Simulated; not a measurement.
In LDA (plane waves, PAW), In in the body-centred tetragonal structure (I4/mmm) relaxes to a = 3.324 Å, c = 4.455 Å. In has 12 nearest neighbours from 3.24 Å (cuboctahedral).

Electronic character: metallic (no gap).

Measured, for comparison: V (Å³/atom) 25.70 [static lattice; 0 K; as given in K. Lejaeghere, V. Van Speybroeck, G. Van Oost et al., Critical reviews in solid state and materials sciences (2013), arXiv:1204.2733] against 24.61. The calculation is for a static lattice.

Its axis ratio c/a = 1.34 departs by over 6 % from that of the usual cell of this phase: another minimum, or an error of the functional. The cell keeps a stress of up to 0.2 GPa. Symmetry was held in the LDA relaxation; its stability against distortions is not shown here. The volume moved by -53 % from the start of the relaxation. Axis ratios of metals converge slowly with the k-mesh, so a and c are less sure than the volume. Spin–orbit coupling is left out wherever it is not named.

Potentials: the later of the program's two PAW sets.
